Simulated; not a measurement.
Chalcopyrite AgGaS₂

The numbers are results of PBEsol (PAW), not measurements.

Run with plane-wave cutoff 520 eV, 8×8×8 k mesh, Fermi–Dirac smearing 0.01 eV, no spin polarisation, scalar-relativistic PAW data made under PBE.

Cell (relaxed at this level):

```cif
data_Ag2Ga2S4
_chemical_formula_sum 'Ga2 Ag2 S4'
_space_group_name_H-M_alt 'P 1'
_space_group_IT_number 1
_cell_length_a 6.59683
_cell_length_b 6.59683
_cell_length_c 6.59683
_cell_angle_alpha 129.272
_cell_angle_beta 129.272
_cell_angle_gamma 74.573
loop_
_space_group_symop_operation_xyz
  'x, y, z'
loop_
_atom_site_label
_atom_site_type_symbol
_atom_site_fract_x
_atom_site_fract_y
_atom_site_fract_z
_atom_site_occupancy
Ga1 Ga 0.50000 0.50000 0.00000 1
Ga2 Ga 0.25000 0.75000 0.50000 1
Ag1 Ag 0.00000 0.00000 0.00000 1
Ag2 Ag 0.75000 0.25000 0.50000 1
S1 S 0.87500 0.84327 0.46827 1
S2 S 0.15673 0.62500 0.03173 1
S3 S 0.37500 0.40673 0.53173 1
S4 S 0.59327 0.12500 0.96827 1
```

| Item | Result |
|---|---|
| bulk modulus | 72.3 GPa |
| band gap | 0.93 eV |
| pressure derivative B′ of the bulk modulus | 4.8 |

Measured, for comparison: band gap 2.73 eV (temperature not stated, no zero-point or thermal correction, direct or pseudo-direct at Γ; as tabulated in Ghosh et al. (2024), arXiv:2401.16805); bulk modulus 67 GPa (temperature not stated, no zero-point or thermal correction, our sources range from 60.0 to 72.2; as tabulated in Toher et al. (2017), arXiv:1611.05714). Computed (rounded) less measured: bulk modulus not scored (sources differ). A static lattice is as a rule a little smaller and stiffer than an uncorrected measurement, which narrows the difference in the bulk modulus and would widen misses of the other sign.

Note: the bulk modulus comes from volumes at which shape and atoms were relaxed.

Spin–orbit coupling is not included.

The computed numbers hold no vibrational or temperature effects.

The program is a quantum-chemistry and plane-wave code.
